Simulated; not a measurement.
**B₂H₂ (triplet): trial inputs and their diagnosis at distance B1–B2 = 1.767 Å**

2 inputs are run for B₂H₂ (triplet) as typed; the log has to tell whether the result can be used and what must change.

The runs use an electronic-structure code, Gaussian basis; the settings change from run to run.

11 further runs of the same task are left out: 10 that didn't finish, 1 set aside as unsound or not needed.

## 1. The system

The geometry derives from a PBE0/def2-TZVP stationary point (not a proven minimum). One bond is set to the value named and the two fragments are kept rigid.

4 atoms, charge 0, spin multiplicity 3.

Atoms are counted from 1 here; the program's logs count them from 0.

Bond lengths: B1–B2 1.767 Å, B1–H3 1.197 Å, B1–H4 1.197 Å. Angles: B2–B1–H3 118.9°, B2–B1–H4 118.9°, H3–B1–H4 122.2°.

## 2. Attempt 1

Input file in.yaml:

```yaml
crystal:
  periodic: [false, false, false]
  atoms:
    - {symbol: B, position_ang: [0.000000, 0.000000, 0.758830]}
    - {symbol: B, position_ang: [0.000000, 0.000000, -1.008170]}
    - {symbol: H, position_ang: [0.000000, 1.047868, 1.337192]}
    - {symbol: H, position_ang: [0.000000, -1.047868, 1.337192]}
basis:
  gaussian: {orbitals: 6-31G, fitting: {mean_field: def2-universal-jkfit}}
magnetization: {spin_polarized: false, initial_magnetization: 2}
correlation: {method: sc_nevpt2, electrons: outside_noble_gas, active_space: {window: {electrons: 4, orbitals: 3}, states: [{multiplicity: 3, weights: [0.5, 1, 1, 1]}]}}
```

Command:

```console
$ dft run in.yaml --threads 1 --pin off --events-out ev --progress --plain --max-ram 2393MiB
```

Log:

```text
Functional definition: HF
  name "HF"
  cite "Fock, Z. Phys. 61, 126 (1930) doi:10.1007/BF01340294"
  parent pbe
  exchange = exact_x
  correlation = 0
186 factors; integrals over basis functions are off by at most 5.0e-2 eV
mean field evaluation 1: about -1368.6920 eV, gradient 1.1e1 eV
mean field evaluation 2: about -1369.8182 eV, gradient 5.6e0 eV
mean field evaluation 4: about -1370.3151 eV, gradient 1.6e0 eV
mean field evaluation 8: about -1370.4478 eV, gradient 1.0e-4 eV
mean field evaluation 16: about -1369.4248 eV, gradient 2.0e0 eV
mean field -1370.44779061 eV, -50.3630273819 hartree, gradient 1.5e-6 eV, S^2 2.000000; 4 other end points of the search recorded, 0 dependent functions left out
reference -1370.44779061 eV, -50.3630273819 hartree; 7, 5 occupied and 15, 17 virtual orbitals, 186 factors
Error: 4 states are sought, and the space of determinants holds 3 states of this symmetry and spin
```

Run time: 0.12 s. Hardware: 1 thread of Arm Neoverse V1, shared host.

Diagnosis: The run stopped with an error. It says: «4 states are sought, and the space of determinants holds 3 states of this symmetry and spin». Cure: ask for fewer states or enlarge the space.

## 3. Attempt 2

Input file in.yaml:

```yaml
crystal:
  periodic: [false, false, false]
  atoms:
    - {symbol: B, position_ang: [0.000000, 0.000000, 0.401573]}
    - {symbol: B, position_ang: [0.000000, 0.000000, -0.533524]}
    - {symbol: H, position_ang: [0.000000, 0.554532, 0.707642]}
    - {symbol: H, position_ang: [0.000000, -0.554532, 0.707642]}
basis:
  gaussian: {orbitals: 6-31G}
magnetization: {spin_polarized: false, initial_magnetization: 2}
correlation: {method: fic_mrcisd_q_relaxed, electrons: all, active_space: {window: {electrons: 12, orbitals: 8}, states: [{multiplicity: 3, weights: [1, 1, 0.5, 1]}, {multiplicity: 5, weights: [1]}]}}
```

Launched as before.

Log:

```text
Functional definition: HF
  name "HF"
  cite "Fock, Z. Phys. 61, 126 (1930) doi:10.1007/BF01340294"
  parent pbe
  exchange = exact_x
  correlation = 0
484 factors; integrals over basis functions are off by at most 1.7e-7 eV
mean field evaluation 1: about -1328.3603 eV, gradient 1.7e1 eV
mean field evaluation 2: about -1328.3647 eV, gradient 1.7e1 eV
mean field evaluation 4: about -1329.6071 eV, gradient 1.5e0 eV
mean field evaluation 8: about -1329.6488 eV, gradient 1.1e-2 eV
mean field -1329.64880947 eV, -48.8636924797 hartree, gradient 1.2e-6 eV, S^2 2.000000; 0 other end points of the search recorded, 0 dependent functions left out
reference -1329.64880947 eV, -48.8636924797 hartree; 7, 5 occupied and 15, 17 virtual orbitals, 484 factors
state -1329.81206317 eV, -48.8696919425 hartree
state -1327.60080660 eV, -48.7884297622 hartree
state -1325.04794378 eV, -48.6946137840 hartree
state -1323.00304662 eV, -48.6194651996 hartree
contracted CI cycle   1: correlation 0.00000000 eV, 0.0000000000 hartree, residual 1.33e1 eV
contracted CI cycle   2: correlation -2.17265882 eV, -0.0798437388 hartree, residual 2.13e0 eV
contracted CI cycle   3: correlation -2.23932040 eV, -0.0822935070 hartree, residual 5.39e-1 eV
contracted CI cycle   4: correlation -2.24368326 eV, -0.0824538391 hartree, residual 2.02e-1 eV
contracted CI cycle   5: correlation -2.24441019 eV, -0.0824805530 hartree, residual 7.36e-2 eV
contracted CI cycle   6: correlation -2.24449559 eV, -0.0824836914 hartree, residual 2.69e-2 eV
contracted CI cycle   7: correlation -2.24450817 eV, -0.0824841537 hartree, residual 8.83e-3 eV
contracted CI cycle   8: correlation -2.24450937 eV, -0.0824841980 hartree, residual 2.44e-3 eV
contracted CI cycle   9: correlation -2.24450947 eV, -0.0824842015 hartree, residual 8.58e-4 eV
state -1329.81206317 eV, -48.8696919425 hartree; corrected -1332.15757819 eV, -48.9558880297 hartree
contracted CI cycle   1: correlation 0.00000000 eV, 0.0000000000 hartree, residual 1.36e1 eV
contracted CI cycle   2: correlation -2.40826965 eV, -0.0885022772 hartree, residual 2.52e0 eV
contracted CI cycle   3: correlation -2.51536748 eV, -0.0924380500 hartree, residual 8.68e-1 eV
contracted CI cycle   4: correlation -2.52773725 eV, -0.0928926304 hartree, residual 3.31e-1 eV
contracted CI cycle   5: correlation -2.52952446 eV, -0.0929583093 hartree, residual 1.10e-1 eV
contracted CI cycle   6: correlation -2.52971282 eV, -0.0929652313 hartree, residual 3.56e-2 eV
contracted CI cycle   7: correlation -2.52973192 eV, -0.0929659334 hartree, residual 1.13e-2 eV
contracted CI cycle   8: correlation -2.52973377 eV, -0.0929660015 hartree, residual 3.43e-3 eV
contracted CI cycle   9: correlation -2.52973396 eV, -0.0929660082 hartree, residual 1.02e-3 eV
state -1327.60080660 eV, -48.7884297622 hartree; corrected -1330.27578327 eV, -48.8867333419 hartree
contracted CI cycle   1: correlation 0.00000000 eV, 0.0000000000 hartree, residual 1.32e1 eV
contracted CI cycle   2: correlation -2.17430488 eV, -0.0799042305 hartree, residual 2.27e0 eV
contracted CI cycle   3: correlation -2.25528092 eV, -0.0828800452 hartree, residual 5.95e-1 eV
contracted CI cycle   4: correlation -2.26071681 eV, -0.0830798104 hartree, residual 1.81e-1 eV
contracted CI cycle   5: correlation -2.26122726 eV, -0.0830985691 hartree, residual 4.98e-2 eV
contracted CI cycle   6: correlation -2.26126692 eV, -0.0831000266 hartree, residual 1.68e-2 eV
contracted CI cycle   7: correlation -2.26127145 eV, -0.0831001930 hartree, residual 6.06e-3 eV
contracted CI cycle   8: correlation -2.26127209 eV, -0.0831002166 hartree, residual 2.29e-3 eV
contracted CI cycle   9: correlation -2.26127218 eV, -0.0831002200 hartree, residual 8.91e-4 eV
state -1325.04794378 eV, -48.6946137840 hartree; corrected -1327.41800524 eV, -48.7817119365 hartree
contracted CI cycle   1: correlation 0.00000000 eV, 0.0000000000 hartree, residual 1.35e1 eV
contracted CI cycle   2: correlation -2.32418890 eV, -0.0854123668 hartree, residual 2.35e0 eV
contracted CI cycle   3: correlation -2.45025871 eV, -0.0900453467 hartree, residual 1.12e0 eV
contracted CI cycle   4: correlation -2.47646546 eV, -0.0910084272 hartree, residual 6.05e-1 eV
contracted CI cycle   5: correlation -2.48928104 eV, -0.0914793908 hartree, residual 4.46e-1 eV
contracted CI cycle   6: correlation -2.49467061 eV, -0.0916774542 hartree, residual 2.38e-1 eV
contracted CI cycle   7: correlation -2.49570538 eV, -0.0917154810 hartree, residual 1.03e-1 eV
contracted CI cycle   8: correlation -2.49589494 eV, -0.0917224473 hartree, residual 4.07e-2 eV
contracted CI cycle   9: correlation -2.49592349 eV, -0.0917234966 hartree, residual 1.36e-2 eV
contracted CI cycle  10: correlation -2.49592670 eV, -0.0917236146 hartree, residual 4.97e-3 eV
contracted CI cycle  11: correlation -2.49592741 eV, -0.0917236404 hartree, residual 3.36e-3 eV
contracted CI cycle  12: correlation -2.49592785 eV, -0.0917236566 hartree, residual 2.97e-3 eV
contracted CI cycle  13: correlation -2.49592807 eV, -0.0917236648 hartree, residual 1.52e-3 eV
state -1323.00304662 eV, -48.6194651996 hartree; corrected -1325.62970508 eV, -48.7159931175 hartree
state -1323.43432701 eV, -48.6353144618 hartree
contracted CI cycle   1: correlation 0.00000000 eV, 0.0000000000 hartree, residual 1.24e1 eV
contracted CI cycle   2: correlation -1.77598767 eV, -0.0652663431 hartree, residual 1.99e0 eV
contracted CI cycle   3: correlation -1.83872926 eV, -0.0675720541 hartree, residual 7.52e-1 eV
contracted CI cycle   4: correlation -1.84708160 eV, -0.0678789969 hartree, residual 2.32e-1 eV
contracted CI cycle   5: correlation -1.84779627 eV, -0.0679052605 hartree, residual 6.68e-2 eV
contracted CI cycle   6: correlation -1.84786006 eV, -0.0679076046 hartree, residual 2.00e-2 eV
contracted CI cycle   7: correlation -1.84786579 eV, -0.0679078153 hartree, residual 5.59e-3 eV
contracted CI cycle   8: correlation -1.84786625 eV, -0.0679078321 hartree, residual 1.63e-3 eV
state -1323.43432701 eV, -48.6353144618 hartree; corrected -1325.34515627 eV, -48.7055361417 hartree
Total energy: -1328.24827232 eV, -48.8122236887 hartree
```

Run time: 4.9 s. Hardware: 1 thread of Arm Neoverse V1, shared host.

What is wrong: The run converged, which proves nothing about the input. The coordinates are scaled by the bohr-ångström factor. The shortest distance is 0.63 Å, against 1.20 Å in the geometry of step 1. Its energy belongs to another geometry. To mend it, restore the coordinates in ångström.

## 4. Summary

| attempt | level | ended | cause | time |
| --- | --- | --- | --- | --- |
| 1 | NEVPT2(4,3)/6-31G | stopped by an error | 4 states are sought, and the space of determinants holds 3 states of this symmetry and spin | 0.12 s |
| 2 | MRCISD+Q(relaxed)(12,8)/6-31G | converged | the coordinates are scaled by the bohr-ångström factor | 4.9 s |

1 stopped by an error, 1 converged. The input that converges on a wrong geometry or spin is the dangerous one: no error points at it, so geometry and ⟨S²⟩ have to be checked.
